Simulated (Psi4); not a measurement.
# O3 (ozone): a chain of runs, part 1 of 3

Wanted: a geometry optimisation (singlet O3, CAM-B3LYP/def2-SVPD), then a single-point energy (doublet [O3]+, UCAM-B3LYP/def2-SVPD), then a structure relaxation (doublet [O3]+, UCAM-B3LYP/def2-SVPD), then a single-point energy (doublet [O3]−, UCAM-B3LYP/def2-SVPD), then a geometry optimisation (doublet [O3]−, UCAM-B3LYP/def2-SVPD) of O3. 

The calculation is run with Psi4 1.11.

**What was measured.**

From NIST CCCBDB, for the gas: dipole moment 0.53 D.

How close the calculation comes is told below.

## Step 1: The system as given

O3: 3 atoms, total charge 0, spin state singlet. As SMILES, `O=[O+][O-]`. The shape is that of a PBE0-D4/def2-TZVP (4 decimals) optimisation. The run starts from this shape.

Bond lengths: O1–O2 1.238 Å, O2–O3 1.238 Å. Angles: O1–O2–O3 118.4°.

## Step 2: A structure relaxation at CAM-B3LYP/def2-SVPD (density fitting) (run 1)

File o3.sdf:

```

     RDKit          3D

  3  2  0  0  0  0  0  0  0  0999 V2000
    0.8487   -0.5359    0.4095 O   0  0  0  0  0  0  0  0  0  0  0  0
   -0.2289   -0.3176   -0.1594 O   0  0  0  0  0  0  0  0  0  0  0  0
   -0.6198    0.8535   -0.2501 O   0  0  0  0  0  0  0  0  0  0  0  0
  2  1  2  0
  3  2  1  0
M  CHG  2   2   1   3  -1
M  END
$$$$
```

File o3.py:

```python
import psi4
from rdkit import Chem

psi4.set_memory('1600 MB')
psi4.set_num_threads(1)
psi4.set_output_file('psi4.out', False)

rd = Chem.SDMolSupplier('o3.sdf', removeHs=False, sanitize=False)[0]
xyz = rd.GetConformer().GetPositions()
atoms = '\n'.join(f'{a.GetSymbol()} {x:.4f} {y:.4f} {z:.4f}' for a, (x, y, z) in zip(rd.GetAtoms(), xyz))
molecule = psi4.geometry('0 1\n' + atoms + '\nsymmetry c1')

options = {'basis': 'def2-SVPD'}
psi4.set_options(options)

e_tot = psi4.optimize("cam-b3lyp")
print(f'cam-b3lyp energy: {e_tot:.10f} Eh')
print(molecule.to_string(dtype='xyz', units='Angstrom'))
```

The run is started by

```sh
python o3.py
```

psi4.out:

```text
Psi4 1.11 release

gradient() will perform analytic gradient computation.

   => Loading Basis Set <=

    Name: DEF2-SVPD
    Role: ORBITAL
    Keyword: BASIS

         ---------------------------------------------------------
                                   SCF
                              RKS Reference
                        1 Threads,   1525 MiB Core
         ---------------------------------------------------------

  ==> Geometry <==

    Molecular point group: c1
    Full point group: Cs

    Geometry (in Angstrom), charge = 0, multiplicity = 1:

       Center              X                  Y                   Z               Mass
    ------------   -----------------  -----------------  -----------------  -----------------
         O            0.941013495675    -0.538204748174     0.000000000000    15.994914619570
         O           -0.277369937099    -0.318965904124    -0.000000000000    15.994914619570
         O           -0.663643558576     0.857170652298     0.000000000000    15.994914619570

  Running in c1 symmetry.

  Rotational constants: A =      3.93245  B =      0.46614  C =      0.41674 [cm^-1]
  Rotational constants: A = 117891.98564  B =  13974.45955  C =  12493.52542 [MHz]
  Nuclear repulsion =   70.641648328371076

  Charge       = 0
  Multiplicity = 1
  Electrons    = 24
  Nalpha       = 12
  Nbeta        = 12

  ==> Algorithm <==

  SCF Algorithm Type is DF.
  DIIS enabled.
  MOM disabled.
  Fractional occupation disabled.
  Guess Type is SAD.
  Energy threshold   = 1.00e-08
  Density threshold  = 1.00e-08
  Integral threshold = 1.00e-12

  ==> Primary Basis <==

  Basis Set: DEF2-SVPD
    Blend: DEF2-SVPD
    Number of shells: 27
    Number of basis functions: 69
    Number of Cartesian functions: 75
    Spherical Harmonics?: true
    Max angular momentum: 2

  ==> DFT Potential <==

   => LibXC <=

    Version 7.1.2

   => Composite Functional: CAM-B3LYP <=

    CAM-B3LYP Hyb-GGA Exchange-Correlation Functional

    Deriv               =              1
    GGA                 =           TRUE
    Meta                =          FALSE

    Exchange Hybrid     =           TRUE
    MP2 Hybrid          =          FALSE

   => Exchange Functionals <=

    0.3500         Becke 88 [omega = 0.3300]
    0.4600   Short-range recipe for B88 functional - erf [omega = 0.3300]

   => Exact (HF) Exchange <=

    0.4600            HF,LR [omega = 0.3300]
    0.1900               HF

   => Correlation Functionals <=

    0.1900   Vosko, Wilk & Nusair (VWN5)
    0.8100   Lee, Yang & Parr

   => LibXC Density Thresholds  <==

    XC_HYB_GGA_XC_CAM_B3LYP:  1.00E-14

   => Molecular Quadrature <=

    Radial Scheme          =       TREUTLER
    Pruning Scheme         =           NONE
    Nuclear Scheme         =       TREUTLER

    Blocking Scheme        =         OCTREE
    BS radius alpha        =              1
    Pruning alpha          =              1
    Radial Points          =             75
    Spherical Points       =            302
    Total Points           =          66676
    Total Blocks           =            554
    Max Points             =            256
    Max Functions          =             69
    Weights Tolerance      =       1.00E-15

   => Loading Basis Set <=

    Name: (DEF2-SVPD AUX)
    Role: JKFIT
    Keyword: DF_BASIS_SCF

  ==> Integral Setup <==

  DFHelper Memory: AOs need 0.026 GiB; user supplied 0.993 GiB.
  SCF_SUBTYPE=INCORE selected. In-core MEM_DF algorithm will be used.
  Using in-core AOs.

  ==> MemDFJK: Density-Fitted J/K Matrices <==

    J tasked:                   Yes
    K tasked:                   Yes
    wK tasked:                  Yes
    Omega:                3.300E-01
    Memory [MiB]:              1016
    Algorithm:                 Core
    Schwarz Cutoff:           1E-12
    Mask sparsity (%):       0.0420
    Fitting Condition:        1E-10

   => Auxiliary Basis Set <=

  Basis Set: (DEF2-SVPD AUX)
    Blend: DEF2-UNIVERSAL-JKFIT
    Number of shells: 75
    Number of basis functions: 231
    Number of Cartesian functions: 279
    Spherical Harmonics?: true
    Max angular momentum: 4

  Cached 100.0% of DFT collocation blocks in 0.125 [GiB].

  Minimum eigenvalue in the overlap matrix is 4.5604269934E-04.
  Reciprocal condition number of the overlap matrix is 8.0496955404E-05.
    Using symmetric orthogonalization.

  ==> Pre-Iterations <==

  SCF Guess: Superposition of Atomic Densities via on-the-fly atomic UHF (no occupation information).

   -------------------------
    Irrep   Nso     Nmo
   -------------------------
     A         69      69
   -------------------------
    Total      69      69
   -------------------------

  ==> Iterations <==

                           Total Energy        Delta E     RMS |[F,P]|

   @DF-RKS iter SAD:  -224.89834848006791   -2.24898e+02   0.00000e+00
[... 1 line left out ...]
   @DF-RKS iter   2:  -224.80550913459311    2.19312e-01   1.54751e-02 ADIIS/DIIS
[... 1 line left out ...]
   @DF-RKS iter   4:  -225.17708402996635   -7.57915e-04   1.91032e-04 ADIIS/DIIS
[... 1 line left out ...]
   @DF-RKS iter   6:  -225.17715456732859   -5.53008e-06   7.94215e-06 DIIS
[... 1 line left out ...]
   @DF-RKS iter   8:  -225.17715479413224   -1.37016e-07   1.89266e-06 DIIS
[... 1 line left out ...]
   @DF-RKS iter  10:  -225.17715480189415   -1.17240e-10   2.29674e-08 DIIS
[... 1 line left out ...]
  Energy and wave function converged.
[... 30 lines left out ...]
  @DF-RKS Final Energy:  -225.17715480189679
[... 4 lines left out ...]
    One-Electron Energy =                -448.3533530789833321
[... 1 line left out ...]
    DFT Exchange-Correlation Energy =     -18.8744419437760591
[... 1 line left out ...]
    VV10 Nonlocal Energy =                  0.0000000000000000
[... 15 lines left out ...]
 Dipole X            :         -0.1781359            0.0000000           -0.1781359
[... 1 line left out ...]
 Dipole Z            :          0.0000000            0.0000000            0.0000000
[... 112 lines left out ...]
	                                 ==> Convergence Check <==
[... 6 lines left out ...]
	   Step    Total Energy     Delta E     Max Force     RMS Force      Max Disp      RMS Disp   ~
[... 76 lines left out ...]
    Weights Tolerance      =       1.00E-15
[... 41 lines left out ...]
   @DF-RKS iter   0:  -225.17850009024315   -2.25179e+02   2.52223e-04
[... 1 line left out ...]
   @DF-RKS iter   2:  -225.17712801088220    1.69552e-05   1.38350e-04 ADIIS/DIIS
[... 1 line left out ...]
   @DF-RKS iter   4:  -225.17715740203272   -1.54585e-07   3.10827e-06 DIIS
[... 1 line left out ...]
   @DF-RKS iter   6:  -225.17715743383323   -6.32213e-10   4.92406e-07 DIIS
[... 1 line left out ...]
   @DF-RKS iter   8:  -225.17715743428681   -4.35136e-11   9.17678e-09 DIIS
[... 7 lines left out ...]
    Final Occupation by Irrep:
[... 9 lines left out ...]
    Nuclear Repulsion Energy =             70.7716045851546625
[... 1 line left out ...]
    Two-Electron Energy =                 171.5350061103081600
[... 1 line left out ...]
    Empirical Dispersion Energy =           0.0000000000000000
[... 1 line left out ...]
    Total Energy =                       -225.1771574342868121
[... 15 lines left out ...]
 Dipole Y            :         -0.2079420            0.0000000           -0.2079420
[... 41 lines left out ...]
    Weights Tolerance      =       1.00E-15
[... 41 lines left out ...]
	Measures of convergence in internal coordinates in au.
[... 6 lines left out ...]
	  Convergence Criteria     1.00e-06 *    3.00e-04 *             o    1.20e-03 *             o
[... 83 lines left out ...]
                           Total Energy        Delta E     RMS |[F,P]|
[... 2 lines left out ...]
   @DF-RKS iter   1:  -225.17716447302760    1.29862e-03   3.09970e-05 DIIS
[... 1 line left out ...]
   @DF-RKS iter   3:  -225.17716651717961   -2.76877e-06   6.98242e-06 DIIS
[... 1 line left out ...]
   @DF-RKS iter   5:  -225.17716662420608   -1.15093e-08   3.92260e-07 DIIS
[... 1 line left out ...]
   @DF-RKS iter   7:  -225.17716662464079   -3.97904e-11   1.34575e-07 DIIS
[... 1 line left out ...]
  Energy and wave function converged.
[... 1 line left out ...]
  ==> Post-Iterations <==

   Electrons on quadrature grid:
      Ntotal   =   23.9999962037 ; deviation = -3.796e-06

    Orbital Energies [Eh]
    ---------------------

    Doubly Occupied:

       1A    -19.536335     2A    -19.343996     3A    -19.343811
       4A     -1.485894     5A     -1.206371     6A     -0.849854
       7A     -0.710356     8A     -0.695043     9A     -0.679751
      10A     -0.443351    11A     -0.435868    12A     -0.423438

    Virtual:

      13A     -0.144900    14A      0.086333    15A      0.087810
      16A      0.091936    17A      0.125342    18A      0.143794
      19A      0.169142    20A      0.176046    21A      0.190210
[... 15 lines of this table left out ...]
      67A      3.562187    68A      4.118241    69A      4.218885

    Final Occupation by Irrep:
              A
    DOCC [    12 ]
    NA   [    12 ]
    NB   [    12 ]

  @DF-RKS Final Energy:  -225.17716662467564

   => Energetics <=

    Nuclear Repulsion Energy =             70.7536694525159362
    One-Electron Energy =                -448.5695753537905830
    Two-Electron Energy =                 171.5154191053743489
    DFT Exchange-Correlation Energy =     -18.8766798287753623
    Empirical Dispersion Energy =           0.0000000000000000
    VV10 Nonlocal Energy =                  0.0000000000000000
    Total Energy =                       -225.1771666246756354

Computation Completed

Properties will be evaluated at   0.000000,   0.000000,   0.000000 [a0]

Properties computed using the SCF density matrix

 Multipole Moments:

 ------------------------------------------------------------------------------------
     Multipole            Electronic (a.u.)      Nuclear  (a.u.)        Total (a.u.)
 ------------------------------------------------------------------------------------

 L = 1.  Multiply by 2.5417464519 to convert [e a0] to [Debye]
 Dipole X            :         -0.1794684            0.0000000           -0.1794684
 Dipole Y            :         -0.2063787            0.0000000           -0.2063787
 Dipole Z            :         -0.0000000            0.0000000           -0.0000000
 Magnitude           :                                                    0.2734978

 ------------------------------------------------------------------------------------

	total time  =          2 seconds =       0.03 minutes

         ------------------------------------------------------------
                                   SCF GRAD
         ------------------------------------------------------------

  ==> Geometry <==

    Molecular point group: c1
    Full point group: Cs

    Geometry (in Angstrom), charge = 0, multiplicity = 1:

       Center              X                  Y                   Z               Mass
    ------------   -----------------  -----------------  -----------------  -----------------
         O            0.939316157199    -0.536299984986     0.000000000000    15.994914619570
         O           -0.277793897520    -0.319456336509    -0.000000000000    15.994914619570
         O           -0.661522259679     0.855756321495     0.000000000000    15.994914619570

  Nuclear repulsion =   70.753669452515936

   => Molecular Quadrature <=

    Radial Scheme          =       TREUTLER
    Pruning Scheme         =           NONE
    Nuclear Scheme         =       TREUTLER

    Blocking Scheme        =         OCTREE
    BS radius alpha        =              1
    Pruning alpha          =              1
    Radial Points          =             75
    Spherical Points       =            302
    Total Points           =          66675
    Total Blocks           =            553
    Max Points             =            256
    Max Functions          =             69
    Weights Tolerance      =       1.00E-15

  -Total Gradient:
     Atom            X                  Y                   Z
    ------   -----------------  -----------------  -----------------
       1        0.000072894932    -0.000001791953    -0.000000000000
       2       -0.000060566860    -0.000067105012     0.000000000000
       3       -0.000011291665     0.000070089275     0.000000000000

	total time  =          1 seconds =       0.02 minutes

    			-----------------------------------------

    			 OPTKING 3.0: for geometry optimizations

    			        with contributions from

    			-----------------------------------------

	                            ===> Fragment 1 <==

	 Z (Atomic Numbers)          Masses                          Geom
	       8.000000            15.994915          1.77505028 -1.01346009  0.00000000
	       8.000000            15.994915         -0.52495439 -0.60368499 -0.00000000
	       8.000000            15.994915         -1.25009590  1.61714508  0.00000000

	 - Coordinate -           - BOHR/RAD -       - ANG/DEG -
	 R(1,2)           =         2.336223           1.236276
	 R(2,3)           =         2.336218           1.236274
	 B(1,2,3)         =         2.062714         118.184781

	        --- Internal Coordinate Step in ANG or DEG, aJ/ANG or AJ/DEG ---
	-------------------------------------------------------------------------------
	           Coordinate      Previous         Force          Change          New
	           ----------      --------        ------          ------        ------
	               R(1,2)       1.23628       -0.00059       -0.00006       1.23622
	               R(2,3)       1.23627       -0.00058       -0.00006       1.23622
	             B(1,2,3)     118.18478        0.00000        0.00394     118.18872
	-------------------------------------------------------------------------------

	                                 ==> Convergence Check <==

	Measures of convergence in internal coordinates in au.

	Criteria marked as inactive (o), active & met (*), and active & unmet ( ).

	----------------------------------------------------------------------------------------------
	   Step    Total Energy     Delta E     Max Force     RMS Force      Max Disp      RMS Disp
	----------------------------------------------------------------------------------------------
	  Convergence Criteria     1.00e-06 *    3.00e-04 *             o    1.20e-03 *             o
	----------------------------------------------------------------------------------------------
	     3    -225.17716662   -9.19e-06      7.18e-05 *    5.96e-05 o    1.08e-04 *    9.58e-05 o  ~
	----------------------------------------------------------------------------------------------

Next Geometry in Ang
	Fragment 1 (Ang)

	    O   0.9392814857  -0.5362989487   0.0000000000
	    O  -0.2777649085  -0.3194236638  -0.0000000000
	    O  -0.6615165772   0.8557226125   0.0000000000

    Final optimized geometry and variables:
    Molecular point group: c1
    Full point group: Cs

    Geometry (in Angstrom), charge = 0, multiplicity = 1:

    O            0.939316157199    -0.536299984986     0.000000000000
    O           -0.277793897520    -0.319456336509    -0.000000000000
    O           -0.661522259679     0.855756321495     0.000000000000

[set-up sections that repeat, and orbital energies of the middle runs, are left out above]
```

The script printed:

```text
Optimizer: Optimization complete!
cam-b3lyp energy: -225.1771666247 Eh
3
0 1 O3
O                     0.939316157199    -0.536299984986     0.000000000000
O                    -0.277793897520    -0.319456336509     0.000000000000
O                    -0.661522259679     0.855756321495     0.000000000000
```

Run time: 14 s. Hardware: 1 thread of AMD EPYC 7R43 (Zen 3), shared host; peak memory 0.41 GiB.

Steps, from the record of the run:

```
step  energy from the first frame kept (eV)  largest force (eV/Å)
   0                                 0.0000                0.1386
   1                                -0.0001                0.1118
   2                                -0.0003                0.0047
```

After the run. Bond lengths: O1–O2 1.236 Å, O2–O3 1.236 Å. Angles: O1–O2–O3 118.2°.

## Step 3: The doublet cation: a single-point energy at UCAM-B3LYP/def2-SVPD (density fitting) (run 2)

File o3.py:

```python
import psi4

psi4.set_memory(1600000000)
psi4.set_num_threads(1)
psi4.core.set_output_file('o3.out', False)

m = psi4.geometry("""
1 2
O      1.60083991    -1.00911942     0.77258996
O     -0.43321971    -0.60109920    -0.30168344
O     -1.16762020     1.61022051    -0.47090652
units bohr
symmetry c1
""")

psi4.set_options({
    'basis': 'def2-SVPD',
    'reference': 'uks',
})

e = psi4.energy("cam-b3lyp", molecule=m)
print(f'total energy {e:.8f} hartree = {e * 27.211386:.5f} eV')
```

The run is started by

```sh
python o3.py
```

o3.out, shortened:

```text
[...]
  Running in c1 symmetry.
[...]
  Nuclear repulsion =   70.753656945416566
[...]
  Multiplicity = 2
[...]
  Nalpha       = 12
  Nbeta        = 11
[...]
    Number of basis functions: 69
[...]
   @DF-UKS iter   1:  -224.48043514428292    4.25796e-01   1.06218e-02 ADIIS/DIIS
[...]
   @DF-UKS iter  10:  -224.68584895073079   -9.34685e-08   9.81041e-07 DIIS
[...]
   @S^2 Observed:                7.608566870E-01
[...]
  @DF-UKS Final Energy:  -224.68584895073079
   => Energetics <=
    Nuclear Repulsion Energy =             70.7536569454165658
    One-Electron Energy =                -439.4034276037225482
    Two-Electron Energy =                 162.5483366575180924
    DFT Exchange-Correlation Energy =     -18.5844149499428575
    Empirical Dispersion Energy =           0.0000000000000000
    VV10 Nonlocal Energy =                  0.0000000000000000
    Total Energy =                       -224.6858489507307866
[...]
```

On the terminal:

```text
total energy -224.68584895 hartree = -6114.01336 eV
```

It took 7.5 s on 1 thread of AMD EPYC 7R43 (Zen 3), shared host; peak memory 0.34 GiB.

(Continued in part 2 of 3.)
